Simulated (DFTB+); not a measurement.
DFTB+ input (SCC-DFTB): The folder sk holds the Slater-Koster set scc that CP2K ships.

```
Geometry = xyzFormat {
6

C     -0.00606224    -0.08532816    -1.27779952
C     -0.01196846     0.00039183    -0.00961282
H      0.06598111     0.81576917    -1.88655018
H     -0.09649583    -1.05817381    -1.76064226
O      0.10755480     0.07163896     1.20502751
H     -0.72173954     0.17891092     1.73144643
}
Driver = GeometryOptimization {
  Optimizer = Rational {}
  MaxSteps = 500
  OutputPrefix = "geo_end"
  Convergence { GradElem = 1e-5 }
}
Hamiltonian = DFTB {
  SCC = Yes
  SCCTolerance = 1e-8
  MaxSCCIterations = 300
  Charge = 1
  SlaterKosterFiles = Type2FileNames {
    Prefix = "sk/"
    Separator = ""
    Suffix = ".spl"
    LowerCaseTypeName = Yes
  }
  MaxAngularMomentum {
    C = "p"
    H = "s"
    O = "p"
  }
  Filling = Fermi { Temperature [K] = 0 }
}
ParserOptions { ParserVersion = 14 }
```

Output:

```
|===============================================================================
|
|  DFTB+ development version
|
|  Copyright (C) 2006 - 2025  DFTB+ developers group
|
|===============================================================================
|
|  When publishing results obtained with DFTB+, please cite the following
|  reference:
|
|    Recent Developments in DFTB+, a Software Package for Efficient Atomistic
|    Quantum Mechanical Simulations, J. Phys. Chem. A 129, 5373−5390 (2025).
|    [https://doi.org/10.1021/acs.jpca.5c01146]
|
|  You should also cite additional publications crediting the parametrization
|  data you use. Please consult the documentation of the SK-files for the
|  references.
|
|===============================================================================

Reading input file 'dftb_in.hsd'
Parser version: 14

--------------------------------------------------------------------------------
Reading SK-files:
./sk/cc.spl
./sk/ch.spl
./sk/co.spl
./sk/hh.spl
./sk/ho.spl
./sk/oo.spl
Done.

Processed input in HSD format written to 'dftb_pin.hsd'

Starting initialization...
--------------------------------------------------------------------------------
WARNING!
-> Dipole printed for a charged system : origin dependent quantity
Mode:                        Geometry optimisation relaxation
Self consistent charges:     Yes
SCC-tolerance:                 0.100000E-07
Max. scc iterations:                    300
Shell resolved Hubbard:      No
Spin polarisation:           No
Nr. of up electrons:             8.000000
Nr. of down electrons:           8.000000
Periodic boundaries:         No
Electronic solver:           Relatively robust
Mixer:                       Broyden mixer
Mixing parameter:                  0.200000
Nr. of chrg. vec. in memory:            300
Max. SCC-cycles:                        300
Max. nr. of geometry steps:             500
Electronic temperature:              0.100000E-07 H      0.272114E-06 eV
Initial charges:             Set automatically (system chrg:   0.100E+01)
Included shells:             C:  s, p
                             H:  s
                             O:  s, p
[...]
Total Energy:                       -7.5047619188 H         -204.2150 eV
Extrapolated to 0K:                 -7.5047619188 H         -204.2150 eV
Total Mermin free energy:           -7.5047619188 H         -204.2150 eV
Force related energy:               -7.5047619188 H         -204.2150 eV

>> Charges saved for restart in charges.bin

total energy  -7.5047619E+00 H       energy change -1.1327778E-08 H
gradient norm  9.8809020E-06 H/a0    max. gradient  5.8945596E-06 H/a0
step length    1.0014737E-04 a0      max. step      7.5815018E-05 a0

Geometry converged

 Fermi distribution function

Geometry optimization step: 50

********************************************************************************
 iSCC Total electronic   Diff electronic      SCC error
    7   -0.77966024E+01   -0.44408921E-14    0.42245762E-10
********************************************************************************

 Total charge:     1.00000000

 Atomic gross charges (e)
 Atom           Charge
    1      -0.23041716
    2       0.42895428
    3       0.23326562
    4       0.23326307
    5      -0.06944281
    6       0.40437700

Nr. of electrons (up):     16.00000000
Atom populations (up)
 Atom       Population
    1       4.23041716
    2       3.57104572
    3       0.76673438
    4       0.76673693
    5       6.06944281
    6       0.59562300

l-shell populations (up)
 Atom Sh.   l       Population
    1   1   0       1.24965850
    1   2   1       2.98075866
    2   1   0       1.13407245
    2   2   1       2.43697326
    3   1   0       0.76673438
    4   1   0       0.76673693
    5   1   0       1.66973889
    5   2   1       4.39970392
    6   1   0       0.59562300

Orbital populations (up)
 Atom Sh.   l   m       Population  Label
    1   1   0   0       1.24965850  s
    1   2   1  -1       0.98927269  p_y
    1   2   1   0       0.90049616  p_z
    1   2   1   1       1.09098981  p_x
    2   1   0   0       1.13407245  s
    2   2   1  -1       0.61608463  p_y
    2   2   1   0       0.80457581  p_z
    2   2   1   1       1.01631283  p_x
    3   1   0   0       0.76673438  s
    4   1   0   0       0.76673693  s
    5   1   0   0       1.66973889  s
    5   2   1  -1       1.57796908  p_y
    5   2   1   0       1.24227202  p_z
    5   2   1   1       1.57946282  p_x
    6   1   0   0       0.59562300  s

Fermi level:                        -0.4494286830 H          -12.2296 eV
Band energy:                       -12.4401438992 H         -338.5135 eV
TS:                                  0.0000000000 H            0.0000 eV
Band free energy (E-TS):           -12.4401438992 H         -338.5135 eV
Extrapolated E(0K):                -12.4401438992 H         -338.5135 eV
Input / Output electrons (q):     16.0000000000     16.0000000000

Energy H0:                          -7.9366198795 H         -215.9664 eV
Energy SCC:                          0.1400175056 H            3.8101 eV
Total Electronic energy:            -7.7966023739 H         -212.1563 eV
Repulsive energy:                    0.2918404551 H            7.9414 eV
Total energy:                       -7.5047619188 H         -204.2150 eV
Extrapolated to 0:                  -7.5047619188 H         -204.2150 eV
Total Mermin free energy:           -7.5047619188 H         -204.2150 eV
Force related energy:               -7.5047619188 H         -204.2150 eV

Non-constrained calculation

SCC converged

Full geometry written in geo_end.{xyz|gen}

Warning: dipole moment is not defined absolutely!
Dipole moment:   -0.59154825    0.06001369    0.12911881 au
Dipole moment:   -1.50356579    0.15253960    0.32818730 Debye

Geometry converged
```

The dipole moment of an ion depends on the origin.
